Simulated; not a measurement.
# NaS+ (triplet): one geometry, many settings at distance S1–Na2 = 4.577 Å

Aim: run NaS+ (triplet) at one geometry under a spread of methods and options, and see what each costs and gives.

Computed with an electronic-structure code, Gaussian basis. Level: the settings change from run to run.

61 further runs of the same task are left out: 46 for a known fault of the program, 12 that didn't finish, 3 set aside as unsound or not needed.

## Step 1: The system

The geometry derives from a PBE0/def2-TZVP stationary point (not a proven minimum). One bond is set to the value named and the two fragments are kept rigid.

2 atoms, charge 1, spin multiplicity 3.

Atoms are counted from 1 here; the program's logs count them from 0.

No contacts short enough for the rule that draws bonds.

## Step 2: CCSD on UHF/cc-pVDZ

The input, in.yaml:

```yaml
crystal:
  periodic: [false, false, false]
  atoms:
    - {symbol: S, position_ang: [0.000000, 0.000000, 0.000000]}
    - {symbol: Na, position_ang: [0.000000, 0.000000, 4.577000]}
basis:
  gaussian: {orbitals: cc-pVDZ, fitting: {mean_field: def2-universal-jkfit}}
total_charge: 1
magnetization: {spin_polarized: true, initial_magnetization: 2}
correlation: {method: ccsd, electrons: all}
accuracy: high
scf: {omitted_lower_state_checks: [cluster_reference]}
```

The run is started by

```console
$ dft run in.yaml --threads 1 --pin off --events-out ev --progress --plain --max-ram 2393MiB
```

The log of the run, shortened:

```text
Functional definition: HF
  name "HF"
  cite "Fock, Z. Phys. 61, 126 (1930) doi:10.1007/BF01340294"
  parent pbe
[...]
240 factors; integrals over basis functions are off by at most 2.0e-1 eV
[...]
mean field -15215.90803259 eV, -559.1743064849 hartree, gradient 2.0e-8 eV, S^2 2.008206; 8 other end points of the search recorded, 0 dependent functions left out
reference -15215.90803259 eV, -559.1743064849 hartree; 14, 12 occupied and 22, 24 virtual orbitals, 240 factors
second order -2.47604749 eV of doubles, -0.00000000 eV of singles
cycle   1  -2.85280529 eV  change   -3.8e-1 eV  update   3.9e-2
[...]
cycle  21  -2.97078807 eV  change    1.6e-9 eV  update   2.0e-9
Total energy: -15218.87882067 eV, -559.2834809329 hartree
Checks for a lower state left out: cluster_reference
```

Run time: 1.3 s. Hardware: 1 thread of Arm Neoverse V1, shared host.

From the report: ⟨S²⟩ of the determinant 2.008 (pure triplet: 2.00); correlation -2.9708 eV; T1 0.004; largest double amplitude 0.05.

## Step 3: CASSCF(2,6)/6-31G*

The input, in.yaml:

```yaml
crystal:
  periodic: [false, false, false]
  atoms:
    - {symbol: S, position_ang: [0.000000, 0.000000, 0.000000]}
    - {symbol: Na, position_ang: [0.000000, 0.000000, 4.577000]}
basis:
  gaussian: {orbitals: "6-31G*"}
total_charge: 1
magnetization: {spin_polarized: false, initial_magnetization: 2}
correlation: {active_space: {window: {electrons: 2, orbitals: 6}, states: [{multiplicity: 3, weights: [1, 0.5]}]}}
accuracy: high
scf: {lower_state_search: off}
output: {forces: true}
```

The command is unchanged.

The log of the run, shortened:

```text
Functional definition: HF
  name "HF"
  cite "Fock, Z. Phys. 61, 126 (1930) doi:10.1007/BF01340294"
  parent pbe
[...]
567 factors; integrals over basis functions are off by at most 2.9e-9 eV
[...]
mean field -15214.89139421 eV, -559.1369457135 hartree, gradient 7.8e-9 eV, S^2 2.000000; 0 other end points of the search recorded, 0 dependent functions left out
reference -15214.89139421 eV, -559.1369457135 hartree; 14, 12 occupied and 24, 26 virtual orbitals, 567 factors
state -15214.92614053 eV, -559.1382226173 hartree
state -15207.40478813 eV, -558.8618180144 hartree
[...]
Total energy: -15212.41902306 eV, -559.0460877497 hartree
Atom 0 at     0.000000     0.000000     0.000000 Å, force     0.000000     0.000000     0.059474 eV/Å
Atom 1 at     0.000000     0.000000     4.577000 Å, force    -0.000000    -0.000000    -0.059474 eV/Å
Dipole moment:     0.000000     0.000000     1.427154 e Å
Checks for a lower state left out: stability, starts, cluster_reference, orbital_swaps, neighbouring_geometries, increment
```

It took 1.2 s on 1 thread of Arm Neoverse V1, shared host.

From the report: 36 determinants; active occupations (of the averaged states) 1.00, 0.67, 0.33, 0.00, 0.00, 0.00.

## Step 4: CCSDT/6-31G*

The input, in.yaml:

```yaml
crystal:
  periodic: [false, false, false]
  atoms:
    - {symbol: S, position_ang: [0.000000, 0.000000, 0.000000]}
    - {symbol: Na, position_ang: [0.000000, 0.000000, 4.577000]}
basis:
  gaussian: {orbitals: "6-31G*"}
total_charge: 1
magnetization: {spin_polarized: false, initial_magnetization: 2}
hamiltonian: {xc: {name: PBE0}}
correlation: {method: ccsdt, electrons: valence}
```

The command is unchanged.

The log of the run, shortened:

```text
Functional definition: PBE0
  name "PBE0"
  cite "Adamo & Barone, J. Chem. Phys. 110, 6158 (1999) doi:10.1063/1.478522"
  cite "Perdew, Burke & Ernzerhof, Phys. Rev. Lett. 77, 3865 (1996) doi:10.1103/PhysRevLett.77.3865"
  parent pbe
[...]
539 factors; integrals over basis functions are off by at most 1.6e-7 eV
[...]
mean field -15236.24899689 eV, -559.9218231351 hartree, gradient 1.7e-6 eV, S^2 2.000000; 4 other end points of the search recorded, 0 dependent functions left out
[...]
6 core orbitals not correlated: weight in the atoms' cores, before any rotation towards them, 1.000 or more for the frozen orbitals, at most 0.000 for the correlated occupied ones
reference -15214.80189677 eV, -559.1336567432 hartree; 8, 6 occupied and 24, 26 virtual orbitals, 539 factors
second order -2.22920656 eV of doubles, -0.11047185 eV of singles
cycle   1  -2.68249558 eV  change   -3.4e-1 eV  update   3.9e-2
[...]
cycle  19  -2.83040919 eV  change   -4.9e-9 eV  update   8.0e-7
Total energy: -15217.63230596 eV, -559.2376723623 hartree
```

It took 10 s on 1 thread of Arm Neoverse V1, shared host.

From the report: correlation -2.8304 eV; T1 0.010; largest double amplitude 0.04. The orbitals are Kohn-Sham ones, so correlation energy and T1 don't compare with those on Hartree-Fock orbitals.

## Step 5: MRCISD+Q(relaxed)(8,6)/STO-3G

The input, in.yaml:

```yaml
crystal:
  periodic: [false, false, false]
  atoms:
    - {symbol: S, position_ang: [0.000000, 0.000000, 0.000000]}
    - {symbol: Na, position_ang: [0.000000, 0.000000, 4.577000]}
basis:
  gaussian: {orbitals: STO-3G}
total_charge: 1
magnetization: {spin_polarized: false, initial_magnetization: 2}
correlation: {method: fic_mrcisd_q_relaxed, electrons: all, active_space: {window: {electrons: 8, orbitals: 6}}}
```

Launched as before.

The log of the run, shortened:

```text
Functional definition: HF
  name "HF"
  cite "Fock, Z. Phys. 61, 126 (1930) doi:10.1007/BF01340294"
  parent pbe
[...]
171 factors; integrals over basis functions are off by at most 4.6e-5 eV
[...]
mean field -15045.63899621 eV, -552.9170348103 hartree, gradient 1.5e-6 eV, S^2 2.000000; 7 other end points of the search recorded, 0 dependent functions left out
reference -15045.63899621 eV, -552.9170348103 hartree; 14, 12 occupied and 4, 6 virtual orbitals, 171 factors
state -15045.73277708 eV, -552.9204811939 hartree
contracted CI cycle   1: correlation -0.00000000 eV, -0.0000000000 hartree, residual 1.12e1 eV
contracted CI cycle   2: correlation -0.94004195 eV, -0.0345459046 hartree, residual 3.55e0 eV
contracted CI cycle   3: correlation -0.98030875 eV, -0.0360256821 hartree, residual 6.28e-1 eV
contracted CI cycle   4: correlation -0.98237071 eV, -0.0361014576 hartree, residual 1.47e-1 eV
contracted CI cycle   5: correlation -0.98248030 eV, -0.0361054849 hartree, residual 3.54e-2 eV
contracted CI cycle   6: correlation -0.98248485 eV, -0.0361056523 hartree, residual 9.23e-3 eV
contracted CI cycle   7: correlation -0.98248502 eV, -0.0361056584 hartree, residual 1.45e-3 eV
state -15045.73277708 eV, -552.9204811939 hartree; corrected -15046.72363748 eV, -552.9568946418 hartree
[...]
WARN: 2 active orbitals are nearly empty or full. The corrections depend on them more than the energy does, and are more stable in an active space without them
Total energy: -15046.72363748 eV, -552.9568946418 hartree
```

Wall time 3.2 s (1 thread of Arm Neoverse V1, shared host).

From the report: 225 determinants; active occupations 2.00, 2.00, 2.00, 1.00, 1.00, 0.00. The report marks this result as in doubt.

## Step 6: The runs in one table

 † marks a result that the program doubts.

```csv
level,correlated,functions,energy (eV),time
CCSD on UHF/cc-pVDZ,all,36,-15218.8788,1.3 s
"CASSCF(2,6)/6-31G* (mean of several states)",,38,-15212.4190,1.2 s
CCSDT/6-31G* (on PBE0 orbitals),valence,38,-15217.6323,10 s
"MRCISD+Q(relaxed)(8,6)/STO-3G †",all,18,-15046.7236,3.2 s
```

## Step 7: Summary of results

```
quantity                                               value
    runs                                                   4
quickest  CASSCF(2,6)/6-31G* (mean of several states), 1.2 s
 slowest               CCSDT/6-31G* (on PBE0 orbitals), 10 s
```

In words: Total energies in different bases, with other cores or another treatment of relativity can't be set against each other. CCSDT/6-31G* (on PBE0 orbitals) took 8 times as long as CASSCF(2,6)/6-31G* (mean of several states); the jobs differ in more than the method.
